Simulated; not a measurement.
**NaPH2 (triplet): correlated methods under varied settings at scale of all distances = 1.000**

What do other methods and options give for NaPH2 (triplet) at this geometry, and how long do they take?

The runs use an electronic-structure code, Gaussian basis; the settings change from run to run.

40 further runs of the same task are left out: 19 for a known fault of the program, 14 that didn't finish, 7 set aside as unsound or not needed.

**1. What is computed**

The geometry derives from a PBE0/def2-TZVP stationary point (not a proven minimum). All distances are scaled together.

4 atoms, charge 0, spin multiplicity 3.

Atoms are counted from 1 here; the program's logs count them from 0.

Bond lengths: P1–H3 1.428 Å, P1–H4 1.422 Å. Angles: H3–P1–H4 92.2°.

**2. HF/6-31G**

The input, in.yaml:

```yaml
crystal:
  periodic: [false, false, false]
  atoms:
    - {symbol: P, position_ang: [0.000000, 0.043087, 1.485539]}
    - {symbol: Na, position_ang: [0.000000, -0.013997, -2.203989]}
    - {symbol: H, position_ang: [0.000000, 0.351389, 2.879640]}
    - {symbol: H, position_ang: [0.000000, -1.356203, 1.740145]}
basis:
  gaussian: {orbitals: 6-31G}
magnetization: {spin_polarized: false, initial_magnetization: 2}
hamiltonian: {xc: hf}
output: {orbitals: {seedname: orbitals}}
```

Started as:

```
> dft run in.yaml --threads 1 --pin off --events-out ev --progress --plain --max-ram 2393MiB
```

The program printed:

```text
Functional definition: HF
  name "HF"
  cite "Fock, Z. Phys. 61, 126 (1930) doi:10.1007/BF01340294"
  parent pbe
  exchange = exact_x
  correlation = 0
336 factors; integrals over basis functions are off by at most 2.5e-4 eV
mean field evaluation 1: about -13704.5782 eV, gradient 7.1e0 eV
mean field evaluation 2: about -13704.6198 eV, gradient 7.2e0 eV
mean field evaluation 4: about -13705.0041 eV, gradient 3.0e-1 eV
mean field evaluation 8: about -13705.0080 eV, gradient 2.2e-2 eV
mean field -13705.00796885 eV, -503.6497532672 hartree, gradient 9.0e-6 eV, S^2 2.000000; 0 other end points of the search recorded, 0 dependent functions left out
reference -13705.00796885 eV, -503.6497532672 hartree; 15, 13 occupied and 15, 17 virtual orbitals, 336 factors
Total energy: -13705.00796885 eV, -503.6497532672 hartree
```

Wall time 0.12 s (1 thread of AMD EPYC 9B45, shared host).

**3. CCSD/6-31G**

Changes to in.yaml since step 2:

```diff
@@ -10,3 +10,3 @@
 magnetization: {spin_polarized: false, initial_magnetization: 2}
-hamiltonian: {xc: hf}
-output: {orbitals: {seedname: orbitals}}
+hamiltonian: {xc: {name: r2SCAN}}
+correlation: {method: ccsd, electrons: all}
```

Launched as before.

The program printed (excerpt; [...] marks lines left out):

```text
Functional definition: r2SCAN
  name "r2SCAN"
  cite "Furness, Kaplan, Ning, Perdew & Sun, J. Phys. Chem. Lett. 11, 8208 (2020) doi:10.1021/acs.jpclett.0c02405"
  cite "Furness, Kaplan, Ning, Perdew & Sun, J. Phys. Chem. Lett. 11, 9248 (2020) doi:10.1021/acs.jpclett.0c03077"
  parent r2scan
[...]
336 factors; integrals over basis functions are off by at most 2.5e-4 eV
[...]
mean field -13732.52007731 eV, -504.6608046047 hartree, gradient 5.3e-6 eV, S^2 2.000000; 0 other end points of the search recorded, 0 dependent functions left out
[...]
reference -13704.86218384 eV, -503.6443957668 hartree; 15, 13 occupied and 15, 17 virtual orbitals, 336 factors
second order -1.51971069 eV of doubles, -0.15010144 eV of singles
cycle   1  -1.96452969 eV  change   -3.0e-1 eV  update   4.8e-2
[...]
cycle   8  -2.11694249 eV  change   -2.0e-5 eV  update   3.5e-5
Total energy: -13706.97912633 eV, -503.7221919683 hartree
```

Wall time 1.1 s (1 thread of AMD EPYC 9B45, shared host).

From the report: correlation -2.1169 eV; T1 0.013; largest double amplitude 0.03. The orbitals are Kohn-Sham ones, so correlation energy and T1 don't compare with those on Hartree-Fock orbitals.

**4. BCCD on ROHF/6-31G**

Changes to in.yaml since step 3:

```diff
@@ -8,5 +8,6 @@
 basis:
-  gaussian: {orbitals: 6-31G}
+  gaussian: {orbitals: 6-31G, point_charges: [{charge: -0.50, position_ang: [3.088, 0.829, -0.386]}]}
 magnetization: {spin_polarized: false, initial_magnetization: 2}
-hamiltonian: {xc: {name: r2SCAN}}
-correlation: {method: ccsd, electrons: all}
+correlation: {method: bccd, electrons: outside_noble_gas}
+scf: {omitted_lower_state_checks: [cluster_reference]}
+output: {forces: true}
```

Launched as before.

The program printed (excerpt; [...] marks lines left out):

```text
Functional definition: HF
  name "HF"
  cite "Fock, Z. Phys. 61, 126 (1930) doi:10.1007/BF01340294"
  parent pbe
[...]
336 factors; integrals over basis functions are off by at most 2.5e-4 eV
[...]
mean field -13705.20369806 eV, -503.6569461828 hartree, gradient 2.5e-6 eV, S^2 2.000000; 0 other end points of the search recorded, 0 dependent functions left out
10 core orbitals not correlated: weight in the atoms' cores, before any rotation towards them, 1.000 or more for the frozen orbitals, at most 0.000 for the correlated occupied ones
reference -13705.20369806 eV, -503.6569461828 hartree; 5, 3 occupied and 15, 17 virtual orbitals, 336 factors
second order -1.31825847 eV of doubles, -0.02648143 eV of singles
cycle   1  -1.67469673 eV  change   -3.3e-1 eV  update   4.8e-2
[...]
cycle  13  -1.82785474 eV  change    1.3e-6 eV  update   7.2e-7
[...]
Total energy: -13707.03155280 eV, -503.7241186056 hartree
Atom 0 at     0.000000     0.043087     1.485539 Å, force    -0.133715     0.602564    -0.855491 eV/Å
Atom 1 at     0.000000    -0.013997    -2.203989 Å, force     0.139487     0.060284     0.092131 eV/Å
Atom 2 at     0.000000     0.351389     2.879640 Å, force     0.063623     0.303035     0.741735 eV/Å
Atom 3 at     0.000000    -1.356203     1.740145 Å, force     0.053064    -0.914444     0.080966 eV/Å
Dipole moment:     0.612464     0.146732     0.809448 e Å
Checks for a lower state left out: cluster_reference
```

It took 0.42 s on 1 thread of AMD EPYC 9B45, shared host.

From the report: correlation -1.8279 eV; largest double amplitude 0.04.

**5. BCCD(T) on ROHF/def2-mTZVP**

The input, in.yaml:

```yaml
crystal:
  periodic: [false, false, false]
  atoms:
    - {symbol: P, position_ang: [0.000000, 0.043087, 1.485539]}
    - {symbol: Na, position_ang: [0.000000, -0.013997, -2.203989]}
    - {symbol: H, position_ang: [0.000000, 0.351389, 2.879640]}
    - {symbol: H, position_ang: [0.000000, -1.356203, 1.740145]}
basis:
  gaussian: {orbitals: def2-mTZVP}
magnetization: {spin_polarized: false, initial_magnetization: 2}
correlation: {method: bccd_t, electrons: outside_noble_gas}
```

Same command.

The program printed (excerpt; [...] marks lines left out):

```text
Functional definition: HF
  name "HF"
  cite "Fock, Z. Phys. 61, 126 (1930) doi:10.1007/BF01340294"
  parent pbe
[...]
407 factors; integrals over basis functions are off by at most 8.8e-4 eV
[...]
mean field -13706.77341348 eV, -503.7146321608 hartree, gradient 6.9e-6 eV, S^2 2.000000; 2 other end points of the search recorded, 0 dependent functions left out
determinant -13706.77341348 eV, -503.7146321608 hartree, with singles and doubles -13709.99219505 eV, -503.8329202016 hartree
determinant -13704.66212232 eV, -503.6370436417 hartree, with singles and doubles -13707.86635746 eV, -503.7547971112 hartree
determinant -13704.58841467 eV, -503.6343349355 hartree, with singles and doubles -13707.79470332 eV, -503.7521638700 hartree
10 core orbitals not correlated: weight in the atoms' cores, before any rotation towards them, 1.000 or more for the frozen orbitals, at most 0.000 for the correlated occupied ones
reference -13706.77341348 eV, -503.7146321608 hartree; 5, 3 occupied and 27, 29 virtual orbitals, 407 factors
second order -2.50672003 eV of doubles, -0.06627095 eV of singles
cycle   1  -3.21423953 eV  change   -5.5e-2 eV  update   1.3e-2
[...]
cycle   8  -3.21796512 eV  change   -4.6e-6 eV  update   9.8e-6
perturbative correction -0.07670218 eV, -0.0028187532 hartree
Total energy: -13710.06808079 eV, -503.8357089511 hartree
```

Run time: 0.63 s. Hardware: 1 thread of AMD EPYC 9B45, shared host.

From the report: correlation -3.2947 eV; largest double amplitude 0.04.

**6. CASSCF(6,7)/cc-pVDZ**

Changes to in.yaml since step 5:

```diff
@@ -8,4 +8,5 @@
 basis:
-  gaussian: {orbitals: def2-mTZVP}
+  gaussian: {orbitals: cc-pVDZ}
 magnetization: {spin_polarized: false, initial_magnetization: 2}
-correlation: {method: bccd_t, electrons: outside_noble_gas}
+correlation: {active_space: {window: {electrons: 6, orbitals: 7}}}
+accuracy: high
```

The command is unchanged.

The program printed:

```text
Functional definition: HF
  name "HF"
  cite "Fock, Z. Phys. 61, 126 (1930) doi:10.1007/BF01340294"
  parent pbe
  exchange = exact_x
  correlation = 0
956 factors; integrals over basis functions are off by at most 3.7e-9 eV
mean field evaluation 1: about -13706.4345 eV, gradient 7.6e0 eV
mean field evaluation 2: about -13706.4518 eV, gradient 7.6e0 eV
mean field evaluation 4: about -13706.8929 eV, gradient 5.0e-1 eV
mean field evaluation 8: about -13706.8950 eV, gradient 3.7e-2 eV
mean field -13706.89497835 eV, -503.7190995874 hartree, gradient 3.7e-8 eV, S^2 2.000000; 0 other end points of the search recorded, 0 dependent functions left out
reference -13706.89497835 eV, -503.7190995874 hartree; 15, 13 occupied and 31, 33 virtual orbitals, 956 factors
state -13707.96964128 eV, -503.7585927214 hartree
the orbitals are reached from a further start. From the first start the search ends at -13707.92882197 eV, -503.7570926396 hartree
Total energy: -13707.96964128 eV, -503.7585927214 hartree
```

It took 2.7 s on 1 thread of AMD EPYC 9B45, shared host.

From the report: 1,225 determinants; active occupations 1.98, 1.97, 1.00, 1.00, 0.03, 0.01, 0.01.

**7. The runs in one table**

Where basis and cores are those of an earlier FCI/6-31G run (-13706.8714 eV), and the state is the same kind, the miss against it is given.

| level | correlated | functions | energy (eV) | from FCI (meV) | time |
| --- | --- | --- | --- | --- | --- |
| HF/6-31G |  | 30 | -13705.0080 | 1863.4 | 0.12 s |
| CCSD/6-31G (on r2SCAN orbitals) | all | 30 | -13706.9791 |  | 1.1 s |
| BCCD on ROHF/6-31G (beside a point charge) | outside noble gas | 30 | -13707.0316 |  | 0.42 s |
| BCCD(T) on ROHF/def2-mTZVP | outside noble gas | 42 | -13710.0681 |  | 0.63 s |
| CASSCF(6,7)/cc-pVDZ |  | 46 | -13707.9696 |  | 2.7 s |

**8. Outcome**

| quantity | value |
| --- | --- |
| runs | 5 |
| quickest | HF/6-31G, 0.12 s |
| slowest | CASSCF(6,7)/cc-pVDZ, 2.7 s |

In words: Total energies in different bases, with other cores or another treatment of relativity can't be set against each other. CASSCF(6,7)/cc-pVDZ took 23 times as long as HF/6-31G; the jobs differ in more than the method. Hartree-Fock, CASSCF and CASCI lack dynamic correlation by design.
